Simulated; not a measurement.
**SiH₂O (triplet): correlated methods under varied settings at distance O1–H3 along a hydrogen transfer = 1.434 Å**

Aim: run SiH₂O (triplet) at one geometry under a spread of methods and options, and see what each costs and gives.

Program: an electronic-structure code, Gaussian basis. Level of theory: the settings change from run to run. These are calculated values, not measurements.

16 further runs of the same task are left out: 8 for a known fault of the program, 8 that didn't finish.

## (1) The geometry

The geometry derives from fragments relaxed apart (PBE0/def2-TZVP) and kept rigid, so it is no stationary point. A hydrogen atom is moved between rigid fragments.

4 atoms, charge 0, spin multiplicity 3.

Atoms are counted from 1 here; the program's logs count them from 0.

Bond lengths: O1–H2 0.960 Å, H3–Si4 1.630 Å.

## (2) CCSD on ROHF/6-31G

in.yaml

```yaml
crystal:
  periodic: [false, false, false]
  atoms:
    - {symbol: O, position_ang: [-1.062173, -0.231644, 0.000000]}
    - {symbol: H, position_ang: [-1.311482, 0.694932, 0.000000]}
    - {symbol: H, position_ang: [0.371827, -0.231644, 0.000000]}
    - {symbol: Si, position_ang: [2.001827, -0.231644, 0.000000]}
basis:
  gaussian: {orbitals: 6-31G, fitting: {mean_field: def2-universal-jkfit}}
magnetization: {spin_polarized: false, initial_magnetization: 2}
correlation: {method: ccsd, electrons: all}
```

Started as:

```console
dft run in.yaml --threads 1 --pin off --events-out ev --progress --plain --max-ram 2393MiB
```

Log, shortened:

```text
Functional definition: HF
  name "HF"
  cite "Fock, Z. Phys. 61, 126 (1930) doi:10.1007/BF01340294"
  parent pbe
[...]
241 factors; integrals over basis functions are off by at most 2.8e-2 eV
[...]
mean field -9924.78325825 eV, -364.7290574809 hartree, gradient 1.9e-6 eV, S^2 2.000000; 19 other end points of the search recorded, 0 dependent functions left out
[...]
determinant -9924.78325825 eV, -364.7290574809 hartree, with singles and doubles -9929.65340105 eV, -364.9080319278 hartree
determinant -9924.75552064 eV, -364.7280381428 hartree, with singles and doubles -9929.61655949 eV, -364.9066780255 hartree
determinant -9923.89534574 eV, -364.6964272981 hartree, with singles and doubles -9927.99334301 eV, -364.8470259202 hartree
determinant -9923.88944431 eV, -364.6962104244 hartree, with singles and doubles -9927.98615707 eV, -364.8467618414 hartree
determinant -9923.43773402 eV, -364.6796103776 hartree, with singles and doubles -9929.02453816 eV, -364.8849216428 hartree
determinant -9921.59395479 eV, -364.6118527405 hartree, with singles and doubles -9925.77020881 eV, -364.7653272451 hartree
determinant -9921.53359010 eV, -364.6096343792 hartree, with singles and doubles -9925.82168112 eV, -364.7672188174 hartree
determinant -9924.78325825 eV, -364.7290574809 hartree, with singles and doubles -9929.66267041 eV, -364.9083725705 hartree
determinant -9924.75552064 eV, -364.7280381428 hartree, with singles and doubles -9929.62145048 eV, -364.9068577658 hartree
reference -9924.78325825 eV, -364.7290574809 hartree; 13, 11 occupied and 13, 15 virtual orbitals, 241 factors
second order -3.94065172 eV of doubles, -0.12398884 eV of singles
cycle   1  -4.87941131 eV  change    8.6e-7 eV  update   4.2e-6
Total energy: -9929.66266955 eV, -364.9083725390 hartree
```

Run time: 3.6 s. Hardware: 1 thread of Arm Neoverse V1, shared host.

From the report: correlation -4.8794 eV; T1 0.041; largest double amplitude 0.07.

## (3) CASCI(4,4)/STO-3G

in.yaml, as its differences from that of step 2:

```diff
@@ -8,4 +8,4 @@
 basis:
-  gaussian: {orbitals: 6-31G, fitting: {mean_field: def2-universal-jkfit}}
+  gaussian: {orbitals: STO-3G}
 magnetization: {spin_polarized: false, initial_magnetization: 2}
-correlation: {method: ccsd, electrons: all}
+correlation: {active_space: {window: {electrons: 4, orbitals: 4}, fixed_orbitals: true, states: [{multiplicity: 3, weights: [1, 1, 1, 1]}, {multiplicity: 5, weights: [1]}], root: 0}}
```

Launched as before.

Log, shortened:

```text
Functional definition: HF
  name "HF"
  cite "Fock, Z. Phys. 61, 126 (1930) doi:10.1007/BF01340294"
  parent pbe
[...]
246 factors; integrals over basis functions are off by at most 5.5e-8 eV
[...]
mean field -9806.61899904 eV, -360.3866010498 hartree, gradient 2.3e-6 eV, S^2 2.000000; 16 other end points of the search recorded, 0 dependent functions left out
reference -9806.61899904 eV, -360.3866010498 hartree; 13, 11 occupied and 3, 5 virtual orbitals, 246 factors
state -9806.71395702 eV, -360.3900906911 hartree
state -9806.70537081 eV, -360.3897751537 hartree
state -9805.71929458 eV, -360.3535375204 hartree
state -9801.29688865 eV, -360.1910171004 hartree
state -9804.01135344 eV, -360.2907718413 hartree
Total energy: -9806.71395702 eV, -360.3900906911 hartree
```

It took 0.3 s on 1 thread of Arm Neoverse V1, shared host.

From the report: 18 determinants; active occupations (of the averaged states) 1.50, 0.90, 0.81, 0.80.

## (4) MRCISD+Q(4,5)/STO-3G

in.yaml, as its differences from that of step 3:

```diff
@@ -10,2 +10,3 @@
 magnetization: {spin_polarized: false, initial_magnetization: 2}
-correlation: {active_space: {window: {electrons: 4, orbitals: 4}, fixed_orbitals: true, states: [{multiplicity: 3, weights: [1, 1, 1, 1]}, {multiplicity: 5, weights: [1]}], root: 0}}
+hamiltonian: {pseudopotentials: {relativity: scalar}}
+correlation: {method: fic_mrcisd_q, electrons: outside_noble_gas, active_space: {window: {electrons: 4, orbitals: 5}, states: [{multiplicity: 3, weights: [0.5, 1, 0.5, 1]}]}}
```

Launched as before.

Log, shortened:

```text
Functional definition: HF
  name "HF"
  cite "Fock, Z. Phys. 61, 126 (1930) doi:10.1007/BF01340294"
  parent pbe
[...]
246 factors; integrals over basis functions are off by at most 3.8e-8 eV
[...]
mean field -9820.35320402 eV, -360.8913237733 hartree, gradient 2.3e-6 eV, S^2 2.000000; 16 other end points of the search recorded, 0 dependent functions left out
reference -9820.35320402 eV, -360.8913237733 hartree; 13, 11 occupied and 3, 5 virtual orbitals, 246 factors
state -9820.34168285 eV, -360.8909003779 hartree
state -9820.33384216 eV, -360.8906122379 hartree
state -9819.42137405 eV, -360.8570796536 hartree
state -9819.42133516 eV, -360.8570782242 hartree
contracted CI cycle   1: correlation 0.00000000 eV, 0.0000000000 hartree, residual 8.52e0 eV
contracted CI cycle   2: correlation -1.86635252 eV, -0.0685871900 hartree, residual 2.09e0 eV
[...]
contracted CI cycle   5: correlation -1.68965730 eV, -0.0620937604 hartree, residual 9.61e-2 eV
contracted CI cycle   6: correlation -1.68994244 eV, -0.0621042391 hartree, residual 4.17e-2 eV
contracted CI cycle   7: correlation -1.68998119 eV, -0.0621056632 hartree, residual 2.05e-2 eV
contracted CI cycle   8: correlation -1.68998886 eV, -0.0621059450 hartree, residual 7.93e-3 eV
contracted CI cycle   9: correlation -1.68999004 eV, -0.0621059884 hartree, residual 2.10e-3 eV
contracted CI cycle  10: correlation -1.68999013 eV, -0.0621059916 hartree, residual 5.55e-4 eV
state -9819.42133516 eV, -360.8570782242 hartree; corrected -9821.19864064 eV, -360.9223929960 hartree
[...]
an earlier search ended where averaged states of different weights were degenerate, so these states were given the mean of their weights and the orbitals were optimised with it; in the result, neighbours among these states lie up to 3.9e-5 eV apart
Total energy: -9821.84332906 eV, -360.9460848585 hartree
Relativity: scalar
```

Run time: 1.4 s. Hardware: 1 thread of Arm Neoverse V1, shared host.

From the report: 52 determinants; active occupations (of the averaged states) 1.50, 1.50, 0.58, 0.42, 0.00.

## (5) CASSCF(2,5)/cc-pVDZ

in.yaml

```yaml
crystal:
  periodic: [false, false, false]
  atoms:
    - {symbol: O, position_ang: [-1.062173, -0.231644, 0.000000]}
    - {symbol: H, position_ang: [-1.311482, 0.694932, 0.000000]}
    - {symbol: H, position_ang: [0.371827, -0.231644, 0.000000]}
    - {symbol: Si, position_ang: [2.001827, -0.231644, 0.000000]}
basis:
  gaussian: {orbitals: cc-pVDZ}
magnetization: {spin_polarized: false, initial_magnetization: 2}
correlation: {active_space: {window: {electrons: 2, orbitals: 5}}}
```

Launched as before.

Log, shortened:

```text
Functional definition: HF
  name "HF"
  cite "Fock, Z. Phys. 61, 126 (1930) doi:10.1007/BF01340294"
  parent pbe
[...]
402 factors; integrals over basis functions are off by at most 1.5e-3 eV
[...]
mean field -9926.35870344 eV, -364.7869540237 hartree, gradient 4.9e-6 eV, S^2 2.000000; 17 other end points of the search recorded, 0 dependent functions left out
reference -9926.35870344 eV, -364.7869540237 hartree; 13, 11 occupied and 29, 31 virtual orbitals, 402 factors
state -9926.38394628 eV, -364.7878816812 hartree
Total energy: -9926.38394628 eV, -364.7878816812 hartree
```

Run time: 6 s. Hardware: 1 thread of Arm Neoverse V1, shared host.

From the report: 25 determinants; active occupations 1.00, 1.00, 0.00, 0.00, 0.00.

## (6) All runs side by side

Where basis and cores are those of an earlier UCCSDT(Q)/cc-pVDZ run (-9934.5537 eV), and the state is the same kind, the miss against it is given.

| level | correlated | functions | energy (eV) | from UCCSDT(Q) (meV) | time |
| --- | --- | --- | --- | --- | --- |
| CCSD on ROHF/6-31G | all | 26 | -9929.6627 |  | 3.6 s |
| CASCI(4,4)/STO-3G (lowest root of an average) |  | 16 | -9806.7140 |  | 0.3 s |
| MRCISD+Q(4,5)/STO-3G (mean of several states, relativity set) | outside noble gas | 16 | -9821.8433 |  | 1.4 s |
| CASSCF(2,5)/cc-pVDZ |  | 42 | -9926.3839 | 8169.7 | 6 s |

## (7) Results

| quantity | value |
| --- | --- |
| runs | 4 |
| quickest | CASCI(4,4)/STO-3G (lowest root of an average), 0.3 s |
| slowest | CASSCF(2,5)/cc-pVDZ, 6 s |

In words: Total energies in different bases, with other cores or another treatment of relativity can't be set against each other. CASSCF(2,5)/cc-pVDZ took 20 times as long as CASCI(4,4)/STO-3G (lowest root of an average); the jobs differ in more than the method. Hartree-Fock, CASSCF and CASCI lack dynamic correlation by design.
